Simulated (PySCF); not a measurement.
Level of theory: PySCF with PBE0-D4/def2-TZVP.

```python
import json, numpy as np
from pyscf import gto, dft
from fastk import lowrank_exchange
atoms = """
Cl    -0.838408     1.521336     0.000208
B     -0.000047     0.000044    -0.000091
Cl    -0.898298    -1.486778    -0.000191
Cl     1.736752    -0.034602     0.000072
"""
def scf(charge, spin, dm0=None):
    mol = gto.M(atom=atoms, basis='def2-tzvp', ecp={}, charge=charge, spin=spin, verbose=4, max_memory=5040)
    mf = dft.KS(mol, xc='pbe0').density_fit(auxbasis="def2-universal-jkfit")
    mf.disp = 'd4'
    mf.grids.level = 3
    mf.conv_tol = 1e-8
    mf.max_cycle = 60
    mf.kernel(dm0)
    if not mf.converged:
        mf = mf.newton().run(mf.mo_coeff, mf.mo_occ).undo_soscf()
    return mf
mf = scf(0, 0)
lowrank_exchange(mf)  # same exchange matrices as the stock routine, built faster for response steps
e, occ = np.ravel(mf.mo_energy), np.ravel(mf.mo_occ)
ev = 27.211386245988
occupied, empty = np.sort(e[occ > 0]) * ev, np.sort(e[occ == 0]) * ev
print("highest occupied levels (eV):", np.round(occupied[-6:], 3))
print("lowest empty levels (eV):", np.round(empty[:6], 3))
res = dict(converged=bool(mf.converged), energy=mf.e_tot, dispersion=float(mf.get_dispersion()) if mf.do_disp() else 0.0, nlc=bool(mf.do_nlc()), nao=mf.mol.nao, cycles=mf.cycles,
           occupied=occupied[-8:].tolist(), empty=empty[:8].tolist(), dipole=mf.dip_moment().tolist(), s2=float(mf.spin_square()[0]),
           mulliken=mf.mulliken_pop(verbose=3)[1].tolist(), meta_lowdin=mf.mulliken_meta(verbose=3)[1].tolist())
mf.grids = dft.gen_grid.Grids(mf.mol).set(level=1).build()  # coarser grid for the response steps
for singlet, n in ((True, 6), (False, 3)):
    td = mf.TDA(); td.singlet = singlet; td.nstates = n; td.conv_tol = 1e-4; td.kernel(); td.analyze(verbose=3)
    res["singlets" if singlet else "triplets"] = dict(e=(td.e * ev).tolist(), converged=np.ravel(td.converged).tolist(), f=td.oscillator_strength().tolist() if singlet else None)
dm = mf.make_rdm1()
res["vertical"] = []
for charge, spin in [(1, 1)]:
    ion = scf(charge, spin, np.array([dm / 2, dm / 2]) if dm.ndim == 2 else dm.sum(0))
    res["vertical"].append(dict(charge=charge, spin=spin, energy=ion.e_tot, converged=bool(ion.converged), s2=float(ion.spin_square()[0]), homo=float(np.ravel(ion.mo_energy)[np.ravel(ion.mo_occ) > 0].max() * ev)))
json.dump(res, open("result.json", "w"))
```

Output (fastk is a local helper that only speeds up exchange builds; the second block of atomic charges is the meta-Löwdin one):

```
nuclear repulsion = 230.171596891702
number of shells = 50
number of NR pGTOs = 235
number of NR cGTOs = 142
basis = def2-tzvp
ecp = {}

******** <class 'pyscf.df.df_jk.DFRKS'> ********
method = DFRKS
initial guess = minao
damping factor = 0
level_shift factor = 0
DIIS = <class 'pyscf.scf.diis.CDIIS'>
diis_start_cycle = 1
diis_space = 8
diis_damp = 0
SCF conv_tol = 1e-08
SCF conv_tol_grad = None
SCF max_cycles = 60
direct_scf = False
XC library pyscf.dft.libxc version 7.1.2
    S. Lehtola, C. Steigemann, M. J. T. Oliveira, and M. A. L. Marques,  SoftwareX 7, 1–5 (2018)
XC functionals = pbe0
    C. Adamo and V. Barone,  J. Chem. Phys. 110, 6158 (1999)
    M. Ernzerhof and G. E. Scuseria,  J. Chem. Phys. 110, 5029 (1999)
radial grids:
    Treutler-Ahlrichs [JCP 102, 346 (1995); DOI:10.1063/1.469408] (M4) radial grids

becke partition: Becke, JCP 88, 2547 (1988); DOI:10.1063/1.454033
grids dens level: 3
symmetrized grids: False
small_rho_cutoff = 0
Initial guess from minao.
tot grids = 70688
******** <class 'pyscf.df.df.DF'> ********
auxbasis = def2-universal-jkfit
Calc dispersion correction with DFTD4.
Parameters: xc=pbe0, atm=True
init E= -1405.60787284419
  HOMO = -0.352442201817727  LUMO = -0.0796823284867259  gap/eV = 7.42217
cycle= 1 E= -1405.11713134213  delta_E= 0.491  |g|= 0.288  |ddm|= 1.87
  HOMO = -0.320239529441103  LUMO = -0.0900126379525332  gap/eV = 6.26479
cycle= 2 E= -1405.09831289254  delta_E= 0.0188  |g|= 0.41  |ddm|= 0.491
  HOMO = -0.328084049887735  LUMO = -0.0573165306441581  gap/eV = 7.36796
cycle= 3 E= -1405.13965021288  delta_E= -0.0413  |g|= 0.0459  |ddm|= 0.269
  HOMO = -0.335671376379686  LUMO = -0.0640882269459766  gap/eV = 7.39015
cycle= 4 E= -1405.14011005922  delta_E= -0.00046  |g|= 0.0161  |ddm|= 0.0467
  HOMO = -0.334047087576987  LUMO = -0.0620738716362972  gap/eV = 7.40077
cycle= 5 E= -1405.14016411763  delta_E= -5.41e-05  |g|= 0.000928  |ddm|= 0.0115
  HOMO = -0.334140820688848  LUMO = -0.0621388040244959  gap/eV = 7.40155
cycle= 6 E= -1405.14016431596  delta_E= -1.98e-07  |g|= 9.97e-05  |ddm|= 0.00123
  HOMO = -0.334120462540923  LUMO = -0.0621131200139047  gap/eV = 7.40170
cycle= 7 E= -1405.14016431821  delta_E= -2.25e-09  |g|= 1.93e-05  |ddm|= 0.000125
  HOMO = -0.33412604418654  LUMO = -0.0621211192305609  gap/eV = 7.40163
Extra cycle  E= -1405.14016431822  delta_E= -1.36e-12  |g|= 1.91e-05  |ddm|= 3.41e-05
converged SCF energy = -1405.14016431822
highest occupied levels (eV): [-11.658 -10.008 -10.008  -9.864  -9.864  -9.092]
lowest empty levels (eV): [-1.69   0.994  1.645  2.692  2.693  3.421]
Calc dispersion correction with DFTD4.
Parameters: xc=pbe0, atm=True
Dipole moment(X, Y, Z, Debye): -0.00059,  0.00051, -0.00013
 ** Mulliken atomic charges  **
charge of    0Cl =     -0.07817
charge of    1B =      0.23473
charge of    2Cl =     -0.07826
charge of    3Cl =     -0.07830
 ** Mulliken atomic charges  **
charge of    0Cl =     -0.02804
charge of    1B =      0.08435
charge of    2Cl =     -0.02813
charge of    3Cl =     -0.02817
tot grids = 24128

******** <class 'pyscf.tdscf.rks.TDA'> for <class 'pyscf.df.df_jk.DFRKS'> ********
nstates = 6 singlet
deg_eia_thresh = 1.000e-03
wfnsym = None
conv_tol = 0.0001
eigh lindep = 1e-12
eigh level_shift = 0
eigh max_cycle = 100

Excitation energies (eV)
[5.72311627 6.59041933 6.5904417  7.21554955 7.21604676 8.96487841]

** Singlet excitation energies and oscillator strengths **
Excited State   1:      5.72312 eV    216.64 nm  f=0.0000
Excited State   2:      6.59042 eV    188.13 nm  f=0.0000
Excited State   3:      6.59044 eV    188.13 nm  f=0.0000
Excited State   4:      7.21555 eV    171.83 nm  f=0.1570
Excited State   5:      7.21605 eV    171.82 nm  f=0.1570
Excited State   6:      8.96488 eV    138.30 nm  f=0.0000

******** <class 'pyscf.tdscf.rks.TDA'> for <class 'pyscf.df.df_jk.DFRKS'> ********
nstates = 3 triplet
deg_eia_thresh = 1.000e-03
wfnsym = None
conv_tol = 0.0001
eigh lindep = 1e-12
eigh level_shift = 0
eigh max_cycle = 100

Excitation energies (eV)
[5.5234936  6.04652954 6.04687563]

** Triplet excitation energies and oscillator strengths **
Excited State   1:      5.52349 eV    224.47 nm  f=0.0000
Excited State   2:      6.04653 eV    205.05 nm  f=0.0000
Excited State   3:      6.04688 eV    205.04 nm  f=0.0000

nuclear repulsion = 230.171596891702
number of shells = 50
number of NR pGTOs = 235
number of NR cGTOs = 142
basis = def2-tzvp
ecp = {}

******** <class 'pyscf.df.df_jk.DFUKS'> ********
method = DFUKS
initial guess = minao
damping factor = 0
level_shift factor = 0
DIIS = <class 'pyscf.scf.diis.CDIIS'>
diis_start_cycle = 1
diis_space = 8
diis_damp = 0
SCF conv_tol = 1e-08
SCF conv_tol_grad = None
SCF max_cycles = 60
direct_scf = False
number electrons alpha = 28  beta = 27
XC library pyscf.dft.libxc version 7.1.2
    S. Lehtola, C. Steigemann, M. J. T. Oliveira, and M. A. L. Marques,  SoftwareX 7, 1–5 (2018)
XC functionals = pbe0
    C. Adamo and V. Barone,  J. Chem. Phys. 110, 6158 (1999)
    M. Ernzerhof and G. E. Scuseria,  J. Chem. Phys. 110, 5029 (1999)
radial grids:
    Treutler-Ahlrichs [JCP 102, 346 (1995); DOI:10.1063/1.469408] (M4) radial grids

becke partition: Becke, JCP 88, 2547 (1988); DOI:10.1063/1.454033
grids dens level: 3
symmetrized grids: False
small_rho_cutoff = 0
tot grids = 70688
******** <class 'pyscf.df.df.DF'> ********
auxbasis = def2-universal-jkfit
Calc dispersion correction with DFTD4.
Parameters: xc=pbe0, atm=True
init E= -1405.13976065705
  alpha nocc = 28  HOMO = -0.3341226489026  LUMO = -0.0621144959674567
  beta  nocc = 27  HOMO = -0.362474465362865  LUMO = -0.334122648902589

WARN: HOMO -0.3341226489026 >= LUMO -0.334122648902589

cycle= 1 E= -1404.7025136314  delta_E= 0.437  |g|= 0.181  |ddm|= 0.618
  alpha nocc = 28  HOMO = -0.633411236280722  LUMO = -0.320450979267811
  beta  nocc = 27  HOMO = -0.622101866602938  LUMO = -0.540915545892901
  HOMO = -0.622101866603  LUMO = -0.540915545893  gap/eV = 2.20919
cycle= 2 E= -1404.71794510675  delta_E= -0.0154  |g|= 0.132  |ddm|= 0.388
  alpha nocc = 28  HOMO = -0.59965004249204  LUMO = -0.290730989539231
  beta  nocc = 27  HOMO = -0.585663904925136  LUMO = -0.504074007347864
  HOMO = -0.585663904925  LUMO = -0.504074007348  gap/eV = 2.22017
cycle= 3 E= -1404.72424101263  delta_E= -0.0063  |g|= 0.0165  |ddm|= 0.111
  alpha nocc = 28  HOMO = -0.596136247495716  LUMO = -0.290072413572119
  beta  nocc = 27  HOMO = -0.580796768647441  LUMO = -0.498143767427212
  HOMO = -0.580796768647  LUMO = -0.498143767427  gap/eV = 2.24910
cycle= 4 E= -1404.72426492247  delta_E= -2.39e-05  |g|= 0.0152  |ddm|= 0.0214
  alpha nocc = 28  HOMO = -0.595817307702319  LUMO = -0.287383018998138
  beta  nocc = 27  HOMO = -0.579587181737925  LUMO = -0.497079864879485
  HOMO = -0.579587181738  LUMO = -0.497079864879  gap/eV = 2.24514
cycle= 5 E= -1404.72438201885  delta_E= -0.000117  |g|= 0.0031  |ddm|= 0.011
  alpha nocc = 28  HOMO = -0.596315469051254  LUMO = -0.288093776820389
  beta  nocc = 27  HOMO = -0.57960449721173  LUMO = -0.496931130848637
  HOMO = -0.579604497212  LUMO = -0.496931130849  gap/eV = 2.24966
cycle= 6 E= -1404.72438784427  delta_E= -5.83e-06  |g|= 0.00102  |ddm|= 0.00315
  alpha nocc = 28  HOMO = -0.596388028214312  LUMO = -0.288122337377388
  beta  nocc = 27  HOMO = -0.579616070219087  LUMO = -0.496931225303722
  HOMO = -0.579616070219  LUMO = -0.496931225304  gap/eV = 2.24997
cycle= 7 E= -1404.72438786525  delta_E= -2.1e-08  |g|= 0.00103  |ddm|= 0.00197
  alpha nocc = 28  HOMO = -0.596437782336495  LUMO = -0.288131514160128
  beta  nocc = 27  HOMO = -0.579673279780837  LUMO = -0.496931904900492
  HOMO = -0.579673279781  LUMO = -0.4969319049  gap/eV = 2.25151
cycle= 8 E= -1404.72438854596  delta_E= -6.81e-07  |g|= 6.34e-05  |ddm|= 0.00105
  alpha nocc = 28  HOMO = -0.596442090865017  LUMO = -0.288149724109605
  beta  nocc = 27  HOMO = -0.579676623516919  LUMO = -0.496931852770143
  HOMO = -0.579676623517  LUMO = -0.49693185277  gap/eV = 2.25160
cycle= 9 E= -1404.72438854924  delta_E= -3.28e-09  |g|= 1.49e-05  |ddm|= 7.03e-05
  alpha nocc = 28  HOMO = -0.596441507525841  LUMO = -0.288147983984164
  beta  nocc = 27  HOMO = -0.579676208229979  LUMO = -0.496931522589691
  HOMO = -0.57967620823  LUMO = -0.49693152259  gap/eV = 2.25160
Extra cycle  E= -1404.72438854944  delta_E= -2.08e-10  |g|= 1.36e-05  |ddm|= 2.29e-05
converged SCF energy = -1404.72438854944  <S^2> = 0.75498919  2S+1 = 2.004983
```

Cost: around 60 core-seconds (rough).
